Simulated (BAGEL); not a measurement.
**C2H3ClF2 (1-chloro-1,1-difluoroethane): HF/3-21G (density fitting with cc-pvqz-jkfit)**

What is the vertical ionisation energy of C2H3ClF2 (1-chloro-1,1-difluoroethane) at HF/3-21G (density fitting with cc-pvqz-jkfit)? 

Program for the calculation: BAGEL 1.2.2.

1 further run of the same task is left out (it didn't finish).

**What was measured.**

NIST CCCBDB quotes, for the gas: dipole moment 2.14 D.

The results are compared with them further down.

**1. Starting point**

C2H3ClF2 has 8 atoms, charge 0, and is taken as a singlet. SMILES: `CC(F)(F)Cl`. Geometry: relaxed at PBE0-D4/def2-TZVP.

Bond lengths: C1–C2 1.499 Å, C2–F3 1.343 Å, C2–F4 1.343 Å, C2–Cl5 1.781 Å, C1–H6 1.088 Å, C1–H7 1.091 Å, C1–H8 1.088 Å. Some angles: C1–C2–F3 111.0°, C1–C2–F4 111.0°, C1–C2–Cl5 112.0°, F3–C2–F4 106.8°, F3–C2–Cl5 107.9°, F4–C2–Cl5 107.9°, C2–C1–H6 109.7°, C2–C1–H7 108.3°, C2–C1–H8 109.7°, H6–C1–H7 109.7°.

**2. The energy at HF/3-21G (density fitting with cc-pvqz-jkfit)**

The input, hf.json:

```json
{ "bagel" : [

{
  "title" : "molecule",
  "basis" : "3-21g",
  "df_basis" : "cc-pvqz-jkfit",
  "angstrom" : true,
  "geometry" : [
    { "atom" : "C", "xyz" : [      -0.591960,      -0.305640,       0.477310 ] },
    { "atom" : "C", "xyz" : [       0.524930,       0.179790,      -0.395910 ] },
    { "atom" : "F", "xyz" : [       1.713900,       0.014330,       0.206290 ] },
    { "atom" : "F", "xyz" : [       0.571970,      -0.511300,      -1.546500 ] },
    { "atom" : "Cl", "xyz" : [       0.352900,       1.905700,      -0.801400 ] },
    { "atom" : "H", "xyz" : [      -0.600880,       0.257090,       1.409000 ] },
    { "atom" : "H", "xyz" : [      -0.428120,      -1.363800,       0.687730 ] },
    { "atom" : "H", "xyz" : [      -1.542750,      -0.176190,      -0.036530 ] }
  ]
},

{
  "title" : "hf"
},

{
  "title" : "print",
  "file" : "orbitals.molden",
  "orbitals" : true
}

]}
```

Started as:

```bash
$ BAGEL_NUM_THREADS=1 BAGEL hf.json > hf.out
```

What it wrote:

```text
* using 1 threads per process

  ===============================================================
  ===============================================================

  *** Geometry ***

  { "atom" : "C", "xyz" : [     -1.118642,     -0.577576,      0.901985 ] },
  { "atom" : "C", "xyz" : [      0.991974,      0.339754,     -0.748161 ] },
  { "atom" : "F", "xyz" : [      3.238802,      0.027080,      0.389832 ] },
  { "atom" : "F", "xyz" : [      1.080867,     -0.966217,     -2.922461 ] },
  { "atom" : "Cl", "xyz" : [      0.666884,      3.601251,     -1.514427 ] },
  { "atom" : "H", "xyz" : [     -1.135499,      0.485830,      2.662624 ] },
  { "atom" : "H", "xyz" : [     -0.809030,     -2.577208,      1.299621 ] },
  { "atom" : "H", "xyz" : [     -2.915375,     -0.332951,     -0.069032 ] },

  Number of auxiliary basis functions:      725

  Since a DF basis is specified, we compute 2- and 3-index integrals:
    o Being stored without compression. Storage requirement is 0.018 GB

  Number of basis functions:       55
  Number of electrons      :       50

    * METHOD: MOLECULE                             0.50

  *** RHF ***

  === Nuclear Repulsion ===
   246.3847390504

      * DIIS with orbital gradients will be used.

  === RHF iteration (3-21g) ===
      0       -731.96766347          0.02684174           0.09
      1       -732.09953891          0.01573959           0.09
      2       -732.14776628          0.00146310           0.09
      3       -732.14884826          0.00038722           0.09
      4       -732.14892160          0.00010925           0.09
      5       -732.14892853          0.00002001           0.09
      6       -732.14892880          0.00000582           0.09
      7       -732.14892882          0.00000184           0.09
      8       -732.14892882          0.00000050           0.09
      9       -732.14892882          0.00000020           0.09
     10       -732.14892882          0.00000005           0.09
     11       -732.14892882          0.00000002           0.09
     12       -732.14892882          0.00000001           0.09
    * SCF iteration converged.

    * Permanent dipole moment:
           (    0.788216,     0.403580,    -0.634543) a.u.

    * METHOD: HF                                   1.31

    * METHOD: PRINT                                0.01

  ===============================================================
```

Run time: 1.9 s. Hardware: 1 thread of Arm Neoverse V1, shared host; peak memory 0.11 GiB.

**3. The doublet cation**

The input, input.json:

```json
{ "bagel": [

{
  "title": "molecule",
  "basis": "3-21g",
  "df_basis": "cc-pvqz-jkfit",
  "angstrom": "true",
  "geometry": [
    { "atom": "C", "xyz": [      -0.591960,      -0.305640,       0.477310 ] },
    { "atom": "C", "xyz": [       0.524930,       0.179790,      -0.395910 ] },
    { "atom": "F", "xyz": [       1.713900,       0.014330,       0.206290 ] },
    { "atom": "F", "xyz": [       0.571970,      -0.511300,      -1.546500 ] },
    { "atom": "Cl", "xyz": [       0.352900,       1.905700,      -0.801400 ] },
    { "atom": "H", "xyz": [      -0.600880,       0.257090,       1.409000 ] },
    { "atom": "H", "xyz": [      -0.428120,      -1.363800,       0.687730 ] },
    { "atom": "H", "xyz": [      -1.542750,      -0.176190,      -0.036530 ] }
  ]
},

{ "title": "uhf", "charge": 1, "nopen": 1 },

{ "title": "print", "file": "orbitals.molden", "orbitals": "true" }

]}
```

Started as:

```bash
$ BAGEL_NUM_THREADS=1 BAGEL input.json > input.out
```

What it wrote:

```text
* using 1 threads per process

  ===============================================================
  ===============================================================

  *** Geometry ***

  { "atom" : "C", "xyz" : [     -1.118642,     -0.577576,      0.901985 ] },
  { "atom" : "C", "xyz" : [      0.991974,      0.339754,     -0.748161 ] },
  { "atom" : "F", "xyz" : [      3.238802,      0.027080,      0.389832 ] },
  { "atom" : "F", "xyz" : [      1.080867,     -0.966217,     -2.922461 ] },
  { "atom" : "Cl", "xyz" : [      0.666884,      3.601251,     -1.514427 ] },
  { "atom" : "H", "xyz" : [     -1.135499,      0.485830,      2.662624 ] },
  { "atom" : "H", "xyz" : [     -0.809030,     -2.577208,      1.299621 ] },
  { "atom" : "H", "xyz" : [     -2.915375,     -0.332951,     -0.069032 ] },

  Number of auxiliary basis functions:      725

  Since a DF basis is specified, we compute 2- and 3-index integrals:
    o Being stored without compression. Storage requirement is 0.018 GB

  Number of basis functions:       55
  Number of electrons      :       50

    * METHOD: MOLECULE                             0.50

  *** Open-shell HF ***

  === Nuclear Repulsion ===
   246.3847390504

      * DIIS with orbital gradients will be used.

  === UHF iteration (3-21g) ===
      0       -731.47247071          0.05749990           0.18
      1       -731.63435896          0.03861703           0.17
      2       -731.68741896          0.02346527           0.17
      3       -731.71689688          0.00277339           0.17
      4       -731.72146586          0.00180750           0.18
      5       -731.72428749          0.00121977           0.17
      6       -731.72618139          0.00085310           0.18
      7       -731.72733883          0.00051232           0.18
      8       -731.72775090          0.00024561           0.18
      9       -731.72782374          0.00007957           0.18
     10       -731.72782875          0.00003342           0.17
     11       -731.72782994          0.00001083           0.17
     12       -731.72783014          0.00000428           0.17
     13       -731.72783019          0.00000170           0.17
     14       -731.72783021          0.00000092           0.18
     15       -731.72783022          0.00000054           0.18
     16       -731.72783022          0.00000026           0.18
     17       -731.72783022          0.00000014           0.17
     18       -731.72783022          0.00000006           0.17
     19       -731.72783022          0.00000003           0.17
     20       -731.72783022          0.00000002           0.18
     21       -731.72783022          0.00000002           0.18
     22       -731.72783022          0.00000001           0.18
    * SCF iteration converged.

    * S^2 (UHF) is 0.7534

    * Permanent dipole moment:
           (    1.070337,    -1.080075,    -0.373423) a.u.

    * METHOD: UHF                                  4.19

    * METHOD: PRINT                                0.01

  ===============================================================
```

It took 5.1 s on 1 thread of Arm Neoverse V1, shared host; peak memory 0.11 GiB.

**4. Results**

Level: HF/3-21G (density fitting with cc-pvqz-jkfit).

```
                                          quantity          value
                    singlet C2H3ClF2: total energy  -732.14893 Eh
                   singlet C2H3ClF2: dipole moment         2.77 D
                     singlet C2H3ClF2: HOMO energy      -12.94 eV
                     singlet C2H3ClF2: LUMO energy        5.00 eV
                   singlet C2H3ClF2: HOMO–LUMO gap       17.94 eV
                      doublet cation: total energy  -731.72783 Eh
                              doublet cation: ⟨S²⟩          0.753
vertical ionisation energy (to the doublet cation)      11.459 eV
```

The vertical ionisation energy comes to 11.46 eV (1106 kJ/mol). The negative HOMO energy of the first species, 12.94 eV, lies 1.48 eV above that difference. At HF/3-21G: The measured dipole moment is 2.14 D (NIST CCCBDB); the computed value is 0.63 D (29 %) too high.
